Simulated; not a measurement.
# AlH4 (doublet): PBE0, B3LYP, r2SCANh over a scan of the distance Al1–H4 along a hydrogen transfer, cc-pVDZ

How well do these functionals follow the top wave-function level for AlH4 (doublet) over a scan of the distance Al1–H4 along a hydrogen transfer?

The runs use an electronic-structure code, Gaussian basis; cc-pVDZ, all electrons in the functionals.

Plan: PBE0, B3LYP, r2SCANh, at 1.475 Å; 1.586 Å; 1.630 Å; 1.674 Å; 1.717 Å; 1.761 Å; 1.805 Å; 1.849 Å; 1.893 Å.

8 further runs of the same task are left out: 8 for a known fault of the program.

### Step 1. The geometry

The geometry derives from fragments relaxed apart (PBE0/def2-TZVP) and kept rigid, so it is no stationary point. A hydrogen atom is moved between rigid fragments.

5 atoms, charge 0, spin multiplicity 2.

Atoms are counted from 1 here; the program's logs count them from 0.

Bond lengths: Al1–H2 1.586 Å, Al1–H3 1.586 Å, Al1–H4 1.586 Å. Angles: H2–Al1–H3 120.0°, H2–Al1–H4 120.0°, H3–Al1–H4 120.0°.

No dispersion term is added. B3LYP takes the VWN-RPA correlation.

The geometry shown and the zero of energy belong to the point 1.586 Å. The yardstick, FCI, and other wave-function levels (R restricted, U unrestricted, valence and pair active spaces) come from earlier runs.

### Step 2. PBE0, 1.475 Å

in.yaml reads:

```yaml
crystal:
  periodic: [false, false, false]
  atoms:
    - {symbol: Al, position_ang: [-0.082133, 0.000000, 0.000000]}
    - {symbol: H, position_ang: [-0.875057, 1.373384, 0.000000]}
    - {symbol: H, position_ang: [-0.875057, -1.373384, 0.000000]}
    - {symbol: H, position_ang: [1.392867, 0.000000, 0.000000]}
    - {symbol: H, position_ang: [2.555867, 0.000000, 0.000000]}
basis:
  gaussian: {orbitals: cc-pVDZ}
magnetization: {spin_polarized: true, initial_magnetization: 1}
hamiltonian: {xc: {name: PBE0}}
output: {orbitals: {seedname: orbitals}}
```

Launch:

```sh
dft run in.yaml --threads 1 --pin off --events-out ev --progress --plain --max-ram 2816MiB --backend cpu
```

Output, shortened:

```text
Functional definition: PBE0
  name "PBE0"
  cite "Adamo & Barone, J. Chem. Phys. 110, 6158 (1999) doi:10.1063/1.478522"
  cite "Perdew, Burke & Ernzerhof, Phys. Rev. Lett. 77, 3865 (1996) doi:10.1103/PhysRevLett.77.3865"
  parent pbe
[...]
354 factors; integrals over basis functions are off by at most 1.1e-3 eV
[...]
mean field -6654.69620445 eV, -244.5555747983 hartree, gradient 2.1e-5 eV, S^2 0.754594; 0 other end points of the search recorded, 0 dependent functions left out
reference -6654.69623613 eV, -244.5555759627 hartree; 9, 8 occupied and 29, 30 virtual orbitals, 354 factors
Total energy: -6654.69623613 eV, -244.5555759627 hartree
```

Run time: 1.2 s. Hardware: 1 thread of AMD EPYC 7R13, shared host.

From the report: ⟨S²⟩ of the determinant 0.755 (pure doublet: 0.75).

### Step 3. PBE0, 1.586 Å

in.yaml reads:

```yaml
crystal:
  periodic: [false, false, false]
  atoms:
    - {symbol: Al, position_ang: [-0.085736, 0.000000, 0.000000]}
    - {symbol: H, position_ang: [-0.878659, 1.373384, 0.000000]}
    - {symbol: H, position_ang: [-0.878659, -1.373384, 0.000000]}
    - {symbol: H, position_ang: [1.500112, 0.000000, 0.000000]}
    - {symbol: H, position_ang: [2.552264, 0.000000, 0.000000]}
basis:
  gaussian: {orbitals: cc-pVDZ}
magnetization: {spin_polarized: true, initial_magnetization: 1}
hamiltonian: {xc: {name: PBE0}}
output: {orbitals: {seedname: orbitals}}
```

Same command.

Output, shortened:

```text
Functional definition: PBE0
  name "PBE0"
  cite "Adamo & Barone, J. Chem. Phys. 110, 6158 (1999) doi:10.1063/1.478522"
  cite "Perdew, Burke & Ernzerhof, Phys. Rev. Lett. 77, 3865 (1996) doi:10.1103/PhysRevLett.77.3865"
  parent pbe
[...]
352 factors; integrals over basis functions are off by at most 1.0e-3 eV
[...]
mean field -6654.95365919 eV, -244.5650360857 hartree, gradient 3.0e-5 eV, S^2 0.756258; 1 other end points of the search recorded, 0 dependent functions left out
reference -6654.95369092 eV, -244.5650372517 hartree; 9, 8 occupied and 29, 30 virtual orbitals, 352 factors
Total energy: -6654.95369092 eV, -244.5650372517 hartree
```

Run time: 1.1 s. Hardware: 1 thread of AMD EPYC 7R13, shared host.

From the report: ⟨S²⟩ of the determinant 0.756 (pure doublet: 0.75).

### Step 4. PBE0, 1.630 Å

in.yaml reads:

```yaml
crystal:
  periodic: [false, false, false]
  atoms:
    - {symbol: Al, position_ang: [-0.087171, 0.000000, 0.000000]}
    - {symbol: H, position_ang: [-0.880094, 1.373384, 0.000000]}
    - {symbol: H, position_ang: [-0.880094, -1.373384, 0.000000]}
    - {symbol: H, position_ang: [1.542829, 0.000000, 0.000000]}
    - {symbol: H, position_ang: [2.550829, 0.000000, 0.000000]}
basis:
  gaussian: {orbitals: cc-pVDZ}
magnetization: {spin_polarized: true, initial_magnetization: 1}
hamiltonian: {xc: {name: PBE0}}
output: {forces: true, orbitals: {seedname: orbitals}}
```

Same command.

Output:

```text
Functional definition: PBE0
  name "PBE0"
  cite "Adamo & Barone, J. Chem. Phys. 110, 6158 (1999) doi:10.1063/1.478522"
  cite "Perdew, Burke & Ernzerhof, Phys. Rev. Lett. 77, 3865 (1996) doi:10.1103/PhysRevLett.77.3865"
  parent pbe
  parameter a = 0.25
  parameter kappa = 0.804
  parameter beta = 0.06672455060314922
  exchange = (1 - a)*pbe_x(kappa = kappa, mu = beta*pi^2/3) + a*exact_x
  correlation = pbe_c(beta = beta)
352 factors; integrals over basis functions are off by at most 1.0e-3 eV
mean field evaluation 1: about -6654.5640 eV, gradient 6.8e0 eV
mean field evaluation 2: about -6654.9587 eV, gradient 1.9e0 eV
mean field evaluation 4: about -6654.9952 eV, gradient 4.6e-1 eV
mean field evaluation 8: about -6655.0347 eV, gradient 3.3e-2 eV
mean field evaluation 16: about -6655.0347 eV, gradient 4.9e-6 eV
mean field -6655.03468462 eV, -244.5680137153 hartree, gradient 5.2e-6 eV, S^2 0.756609; 1 other end points of the search recorded, 0 dependent functions left out
the calculation of the forces begins
reference -6655.03471626 eV, -244.5680148781 hartree; 9, 8 occupied and 29, 30 virtual orbitals, 352 factors
Total energy: -6655.03471626 eV, -244.5680148781 hartree
Atom 0 at    -0.087171     0.000000     0.000000 Å, force    -1.533032    -0.000000    -0.000000 eV/Å
Atom 1 at    -0.880094     1.373384     0.000000 Å, force    -0.168460     0.219248     0.000000 eV/Å
Atom 2 at    -0.880094    -1.373384     0.000000 Å, force    -0.168460    -0.219248     0.000000 eV/Å
Atom 3 at     1.542829     0.000000     0.000000 Å, force     1.755891    -0.000000     0.000000 eV/Å
Atom 4 at     2.550829     0.000000     0.000000 Å, force     0.114062     0.000000     0.000000 eV/Å
Dipole moment:    -0.057950    -0.000000     0.000000 e Å
```

It took 2 s on 1 thread of AMD EPYC 7R13, shared host.

From the report: ⟨S²⟩ of the determinant 0.757 (pure doublet: 0.75).

From 1.586 Å: -7.8 kJ/mol.

### Step 5. PBE0, 1.674 Å

in.yaml reads:

```yaml
crystal:
  periodic: [false, false, false]
  atoms:
    - {symbol: Al, position_ang: [-0.088601, 0.000000, 0.000000]}
    - {symbol: H, position_ang: [-0.881524, 1.373384, 0.000000]}
    - {symbol: H, position_ang: [-0.881524, -1.373384, 0.000000]}
    - {symbol: H, position_ang: [1.585399, 0.000000, 0.000000]}
    - {symbol: H, position_ang: [2.549399, 0.000000, 0.000000]}
basis:
  gaussian: {orbitals: cc-pVDZ}
magnetization: {spin_polarized: true, initial_magnetization: 1}
hamiltonian: {xc: {name: PBE0}}
output: {orbitals: {seedname: orbitals}}
```

Launched as before.

Output, shortened:

```text
Functional definition: PBE0
  name "PBE0"
  cite "Adamo & Barone, J. Chem. Phys. 110, 6158 (1999) doi:10.1063/1.478522"
  cite "Perdew, Burke & Ernzerhof, Phys. Rev. Lett. 77, 3865 (1996) doi:10.1103/PhysRevLett.77.3865"
  parent pbe
[...]
352 factors; integrals over basis functions are off by at most 1.0e-3 eV
[...]
mean field -6655.10904862 eV, -244.5707465419 hartree, gradient 5.8e-6 eV, S^2 0.756640; 1 other end points of the search recorded, 0 dependent functions left out
reference -6655.10908008 eV, -244.5707476981 hartree; 9, 8 occupied and 29, 30 virtual orbitals, 352 factors
Total energy: -6655.10908008 eV, -244.5707476981 hartree
```

Run time: 1.8 s. Hardware: 1 thread of AMD EPYC 7R13, shared host.

From the report: ⟨S²⟩ of the determinant 0.757 (pure doublet: 0.75).

From 1.586 Å: -15.0 kJ/mol.

The fields below are evaluated on a grid from the run's orbitals.

Frontier orbitals at PBE0/cc-pVDZ (alpha spin), with the share of their density that lies nearest to each atom:

| orbital | energy (eV) | lies on |
| --- | --- | --- |
| HOMO | -4.87 | H5 38 %; H4 26 %; Al1 18 % |
| LUMO | -2.12 | Al1 50 %; H2, H3, H4 about 16 % each |

ELF in a plane through or near 5 of the atoms.

Ten even steps from '0' (0.00) to '9' (1.00):
```
0000000000000000000000000000
0000000000000000000000000000
0000000023321000000000000000
0000001789997200000000000000
0000015999999410000000000000
0000048999999620000000000000
0000069999999631000124310000
0000048999998444433689962000
0000013799312028888999986100
0000000233077619999999997300
0000000233077619999999997300
0000013788412128888999986100
0000048999997444434689862000
0000069999999631000024410000
0000049999999620000000000000
0000015999999410000000000000
0000001799997200000000000000
0000000023321000000000000000
0000000000000000000000000000
0000000000000000000000000000
```
The map spans 9.4 Å across and 7.9 Å up, centred on the molecule. Atoms in the plane (x, y in Å): Al1 (-0.5, 0.0), H2 (-1.3, 1.4), H3 (-1.3, -1.4), H4 (1.1, 0.0), H5 (2.1, 0.0).

On the surface of density 0.002 e/bohr³ the electrostatic potential runs from -0.43 to 3.22 V.

The spin density lies nearest to H5 44 %; H4 23 %; Al1 18 %; H2, H3 about 7 % each.

### Step 6. PBE0, 1.717 Å

in.yaml reads:

```yaml
crystal:
  periodic: [false, false, false]
  atoms:
    - {symbol: Al, position_ang: [-0.089998, 0.000000, 0.000000]}
    - {symbol: H, position_ang: [-0.882922, 1.373384, 0.000000]}
    - {symbol: H, position_ang: [-0.882922, -1.373384, 0.000000]}
    - {symbol: H, position_ang: [1.627002, 0.000000, 0.000000]}
    - {symbol: H, position_ang: [2.548002, 0.000000, 0.000000]}
basis:
  gaussian: {orbitals: cc-pVDZ}
magnetization: {spin_polarized: true, initial_magnetization: 1}
hamiltonian: {xc: {name: PBE0}}
output: {forces: true, orbitals: {seedname: orbitals}}
```

The command is unchanged.

Output:

```text
Functional definition: PBE0
  name "PBE0"
  cite "Adamo & Barone, J. Chem. Phys. 110, 6158 (1999) doi:10.1063/1.478522"
  cite "Perdew, Burke & Ernzerhof, Phys. Rev. Lett. 77, 3865 (1996) doi:10.1103/PhysRevLett.77.3865"
  parent pbe
  parameter a = 0.25
  parameter kappa = 0.804
  parameter beta = 0.06672455060314922
  exchange = (1 - a)*pbe_x(kappa = kappa, mu = beta*pi^2/3) + a*exact_x
  correlation = pbe_c(beta = beta)
352 factors; integrals over basis functions are off by at most 1.0e-3 eV
mean field evaluation 1: about -6654.7022 eV, gradient 6.9e0 eV
mean field evaluation 2: about -6655.0950 eV, gradient 2.0e0 eV
mean field evaluation 4: about -6655.1323 eV, gradient 4.6e-1 eV
mean field evaluation 8: about -6655.1758 eV, gradient 3.6e-2 eV
mean field evaluation 16: about -6655.1758 eV, gradient 5.8e-6 eV
mean field -6655.17581143 eV, -244.5732000299 hartree, gradient 6.0e-6 eV, S^2 0.756340; 1 other end points of the search recorded, 0 dependent functions left out
the calculation of the forces begins
reference -6655.17584263 eV, -244.5732011765 hartree; 9, 8 occupied and 29, 30 virtual orbitals, 352 factors
Total energy: -6655.17584263 eV, -244.5732011765 hartree
Atom 0 at    -0.089998     0.000000     0.000000 Å, force    -1.213569     0.000000    -0.000000 eV/Å
Atom 1 at    -0.882922     1.373384     0.000000 Å, force    -0.212991     0.248364     0.000000 eV/Å
Atom 2 at    -0.882922    -1.373384     0.000000 Å, force    -0.212991    -0.248364     0.000000 eV/Å
Atom 3 at     1.627002     0.000000     0.000000 Å, force     1.469140     0.000000    -0.000000 eV/Å
Atom 4 at     2.548002     0.000000     0.000000 Å, force     0.170412    -0.000000     0.000000 eV/Å
Dipole moment:     0.001449    -0.000000     0.000000 e Å
```

Wall time 2.1 s (1 thread of AMD EPYC 7R13, shared host).

From the report: ⟨S²⟩ of the determinant 0.756 (pure doublet: 0.75).

From 1.586 Å: -21.4 kJ/mol.

### Step 7. PBE0, 1.761 Å

in.yaml reads:

```yaml
crystal:
  periodic: [false, false, false]
  atoms:
    - {symbol: Al, position_ang: [-0.091428, 0.000000, 0.000000]}
    - {symbol: H, position_ang: [-0.884352, 1.373384, 0.000000]}
    - {symbol: H, position_ang: [-0.884352, -1.373384, 0.000000]}
    - {symbol: H, position_ang: [1.669572, 0.000000, 0.000000]}
    - {symbol: H, position_ang: [2.546572, 0.000000, 0.000000]}
basis:
  gaussian: {orbitals: cc-pVDZ}
magnetization: {spin_polarized: true, initial_magnetization: 1}
hamiltonian: {xc: {name: PBE0}}
output: {orbitals: {seedname: orbitals}}
```

Launched as before.

Output, shortened:

```text
Functional definition: PBE0
  name "PBE0"
  cite "Adamo & Barone, J. Chem. Phys. 110, 6158 (1999) doi:10.1063/1.478522"
  cite "Perdew, Burke & Ernzerhof, Phys. Rev. Lett. 77, 3865 (1996) doi:10.1103/PhysRevLett.77.3865"
  parent pbe
[...]
352 factors; integrals over basis functions are off by at most 1.0e-3 eV
[...]
mean field -6655.23513157 eV, -244.5753800047 hartree, gradient 2.8e-5 eV, S^2 0.755756; 1 other end points of the search recorded, 0 dependent functions left out
reference -6655.23516245 eV, -244.5753811396 hartree; 9, 8 occupied and 29, 30 virtual orbitals, 352 factors
Total energy: -6655.23516245 eV, -244.5753811396 hartree
```

Wall time 3.1 s (1 thread of AMD EPYC 7R13, shared host).

From the report: ⟨S²⟩ of the determinant 0.756 (pure doublet: 0.75).

From 1.586 Å: -27.2 kJ/mol.

### Step 8. PBE0, 1.805 Å

in.yaml reads:

```yaml
crystal:
  periodic: [false, false, false]
  atoms:
    - {symbol: Al, position_ang: [-0.092858, 0.000000, 0.000000]}
    - {symbol: H, position_ang: [-0.885782, 1.373384, 0.000000]}
    - {symbol: H, position_ang: [-0.885782, -1.373384, 0.000000]}
    - {symbol: H, position_ang: [1.712142, 0.000000, 0.000000]}
    - {symbol: H, position_ang: [2.545142, 0.000000, 0.000000]}
basis:
  gaussian: {orbitals: cc-pVDZ}
magnetization: {spin_polarized: true, initial_magnetization: 1}
hamiltonian: {xc: {name: PBE0}}
output: {forces: true, orbitals: {seedname: orbitals}}
```

The command is unchanged.

Output:

```text
Functional definition: PBE0
  name "PBE0"
  cite "Adamo & Barone, J. Chem. Phys. 110, 6158 (1999) doi:10.1063/1.478522"
  cite "Perdew, Burke & Ernzerhof, Phys. Rev. Lett. 77, 3865 (1996) doi:10.1103/PhysRevLett.77.3865"
  parent pbe
  parameter a = 0.25
  parameter kappa = 0.804
  parameter beta = 0.06672455060314922
  exchange = (1 - a)*pbe_x(kappa = kappa, mu = beta*pi^2/3) + a*exact_x
  correlation = pbe_c(beta = beta)
352 factors; integrals over basis functions are off by at most 1.0e-3 eV
mean field evaluation 1: about -6654.7921 eV, gradient 7.0e0 eV
mean field evaluation 2: about -6655.1902 eV, gradient 2.0e0 eV
mean field evaluation 4: about -6655.2284 eV, gradient 4.3e-1 eV
mean field evaluation 8: about -6655.2787 eV, gradient 3.6e-2 eV
mean field evaluation 16: about -6655.2788 eV, gradient 2.4e-5 eV
mean field -6655.27875535 eV, -244.5769831492 hartree, gradient 2.4e-5 eV, S^2 0.755005; 1 other end points of the search recorded, 0 dependent functions left out
the calculation of the forces begins
reference -6655.27878588 eV, -244.5769842710 hartree; 9, 8 occupied and 29, 30 virtual orbitals, 352 factors
Total energy: -6655.27878588 eV, -244.5769842710 hartree
Atom 0 at    -0.092858     0.000000     0.000000 Å, force    -1.078293     0.000000    -0.000000 eV/Å
Atom 1 at    -0.885782     1.373384     0.000000 Å, force    -0.260201     0.276034     0.000000 eV/Å
Atom 2 at    -0.885782    -1.373384     0.000000 Å, force    -0.260201    -0.276034     0.000000 eV/Å
Atom 3 at     1.712142     0.000000     0.000000 Å, force     0.740515    -0.000000    -0.000000 eV/Å
Atom 4 at     2.545142     0.000000     0.000000 Å, force     0.858181     0.000000     0.000000 eV/Å
Dipole moment:     0.072722     0.000000     0.000000 e Å
```

Run time: 1 s. Hardware: 1 thread of AMD EPYC 7R13, shared host.

From the report: ⟨S²⟩ of the determinant 0.755 (pure doublet: 0.75).

From 1.586 Å: -31.4 kJ/mol.

### Step 9. PBE0, 1.849 Å

in.yaml reads:

```yaml
crystal:
  periodic: [false, false, false]
  atoms:
    - {symbol: Al, position_ang: [-0.094288, 0.000000, 0.000000]}
    - {symbol: H, position_ang: [-0.887212, 1.373384, 0.000000]}
    - {symbol: H, position_ang: [-0.887212, -1.373384, 0.000000]}
    - {symbol: H, position_ang: [1.754712, 0.000000, 0.000000]}
    - {symbol: H, position_ang: [2.543712, 0.000000, 0.000000]}
basis:
  gaussian: {orbitals: cc-pVDZ}
magnetization: {spin_polarized: true, initial_magnetization: 1}
hamiltonian: {xc: {name: PBE0}}
output: {orbitals: {seedname: orbitals}}
```

The command is unchanged.

Output, shortened:

```text
Functional definition: PBE0
  name "PBE0"
  cite "Adamo & Barone, J. Chem. Phys. 110, 6158 (1999) doi:10.1063/1.478522"
  cite "Perdew, Burke & Ernzerhof, Phys. Rev. Lett. 77, 3865 (1996) doi:10.1103/PhysRevLett.77.3865"
  parent pbe
[...]
352 factors; integrals over basis functions are off by at most 1.0e-3 eV
[...]
mean field -6655.29605265 eV, -244.5776188132 hartree, gradient 1.1e-5 eV, S^2 0.754219; 1 other end points of the search recorded, 0 dependent functions left out
reference -6655.29608281 eV, -244.5776199216 hartree; 9, 8 occupied and 29, 30 virtual orbitals, 352 factors
Total energy: -6655.29608281 eV, -244.5776199216 hartree
```

Run time: 0.82 s. Hardware: 1 thread of AMD EPYC 7R13, shared host.

From the report: ⟨S²⟩ of the determinant 0.754 (pure doublet: 0.75).

From 1.586 Å: -33.0 kJ/mol.

Orbitals, density, ELF and potential are computed afterwards from the orbital file.

Frontier orbitals at PBE0/cc-pVDZ (alpha spin), with the share of their density that lies nearest to each atom:

| orbital | energy (eV) | lies on |
| --- | --- | --- |
| HOMO-1 | -8.63 | H2, H3 about 44 % each; Al1 11 % |
| HOMO | -4.64 | Al1 35 %; H5 24 %; H4 18 % |
| LUMO | -2.12 | Al1 57 %; H2, H3, H4 about 14 % each |

ELF in a plane through or near 5 of the atoms.

Ten even steps from ' ' (0.00) to '@' (1.00):
```
                                                        
                                                        
                ::----::                                
            ::##@@@@@@%%++..                            
          ::**@@@@@@@@@@%%--                            
          ++@@@@@@@@@@@@@@++::                          
          **@@@@@@@@@@@@@@**--::        ..::::          
          ++%%@@@@@@@@@@##++++==::::++##%%%%##==..      
          ..==##@@@@--..::..--****%%@@@@@@@@@@##--      
            ..::--::::##**++..##%%@@@@@@@@@@@@%%++..    
            ..::--::::####++..##%%@@@@@@@@@@@@%%++..    
          ..==##%%%%==::--..--****%%@@@@@@@@@@##--      
          ++%%@@@@@@@@@@##==++==::::++##%%%%##==..      
        ..**@@@@@@@@@@@@@@**--..        ..::..          
          ++@@@@@@@@@@@@@@++::                          
          ::**@@@@@@@@@@%%--                            
            ::##@@@@@@%%++..                            
              ..::----::..                              
                                                        
                                                        
```
The map spans 9.3 Å across and 7.9 Å up, centred on the molecule. Atoms in the plane (x, y in Å): Al1 (-0.6, 0.0), H2 (-1.4, 1.4), H3 (-1.4, -1.4), H4 (1.3, 0.0), H5 (2.1, 0.0).

log10 of the density (e/Å³) in the same plane.

Values, 10 rows by 14 columns:
```
-4.0 -4.0 -4.0 -4.0 -3.9 -3.8 -3.9 -4.0 -4.0 -4.0 -4.0 -4.0 -4.0 -4.0
-4.0 -4.0 -3.8 -3.1 -2.6 -2.5 -2.6 -3.0 -3.5 -3.9 -4.0 -4.0 -4.0 -4.0
-4.0 -3.9 -3.1 -2.2 -1.5 -1.3 -1.6 -2.2 -2.7 -3.2 -3.6 -3.9 -4.0 -4.0
-4.0 -3.5 -2.7 -1.6 -0.5  0.0 -0.6 -1.3 -1.8 -2.0 -2.1 -2.5 -3.2 -4.0
-4.0 -3.4 -2.7 -1.7 -0.7 -0.3  0.1 -0.6 -0.6 -0.4 -0.6 -1.4 -2.4 -3.5
-4.0 -3.4 -2.7 -1.8 -1.0  0.1  1.5 -0.3 -0.2  0.1  0.0 -1.1 -2.2 -3.4
-4.0 -3.4 -2.6 -1.6 -0.5  0.0 -0.5 -0.9 -1.2 -1.2 -1.3 -1.9 -2.7 -3.8
-4.0 -3.7 -2.8 -1.8 -0.9 -0.5 -1.0 -1.7 -2.3 -2.7 -2.9 -3.1 -3.8 -4.0
-4.0 -4.0 -3.4 -2.5 -1.9 -1.7 -2.0 -2.5 -3.0 -3.5 -4.0 -4.0 -4.0 -4.0
-4.0 -4.0 -4.0 -3.7 -3.2 -3.1 -3.2 -3.6 -4.0 -4.0 -4.0 -4.0 -4.0 -4.0
```
The map spans 9.3 Å across and 7.9 Å up, centred on the molecule. Atoms in the plane (x, y in Å): Al1 (-0.6, 0.0), H2 (-1.4, 1.4), H3 (-1.4, -1.4), H4 (1.3, 0.0), H5 (2.1, 0.0).

On the surface of density 0.002 e/bohr³ the electrostatic potential runs from -0.47 to 2.89 V.

The spin density lies nearest to Al1 36 %; H5 27 %; H4 18 %; H2, H3 about 10 % each.

### Step 10. PBE0, 1.893 Å

in.yaml reads:

```yaml
crystal:
  periodic: [false, false, false]
  atoms:
    - {symbol: Al, position_ang: [-0.095718, 0.000000, 0.000000]}
    - {symbol: H, position_ang: [-0.888642, 1.373384, 0.000000]}
    - {symbol: H, position_ang: [-0.888642, -1.373384, 0.000000]}
    - {symbol: H, position_ang: [1.797282, 0.000000, 0.000000]}
    - {symbol: H, position_ang: [2.542282, 0.000000, 0.000000]}
basis:
  gaussian: {orbitals: cc-pVDZ}
magnetization: {spin_polarized: true, initial_magnetization: 1}
hamiltonian: {xc: {name: PBE0}}
output: {forces: true, orbitals: {seedname: orbitals}}
```

Same command.

Output, shortened:

```text
Functional definition: PBE0
  name "PBE0"
  cite "Adamo & Barone, J. Chem. Phys. 110, 6158 (1999) doi:10.1063/1.478522"
  cite "Perdew, Burke & Ernzerhof, Phys. Rev. Lett. 77, 3865 (1996) doi:10.1103/PhysRevLett.77.3865"
  parent pbe
[...]
350 factors; integrals over basis functions are off by at most 1.2e-3 eV
[...]
Atom 1 at    -0.888642     1.373384     0.000000 Å, force    -0.299133     0.297113    -0.000000 eV/Å
Atom 2 at    -0.888642    -1.373384     0.000000 Å, force    -0.299133    -0.297113     0.000000 eV/Å
Atom 3 at     1.797282     0.000000     0.000000 Å, force    -1.158417     0.000000    -0.000000 eV/Å
Atom 4 at     2.542282     0.000000     0.000000 Å, force     2.759281    -0.000000     0.000000 eV/Å
Dipole moment:     0.138257    -0.000000     0.000000 e Å
```

Run time: 0.88 s. Hardware: 1 thread of AMD EPYC 7R13, shared host.

From the report: ⟨S²⟩ of the determinant 0.754 (pure doublet: 0.75).

From 1.586 Å: -30.7 kJ/mol.

(Part 1 of 3 ends here.)
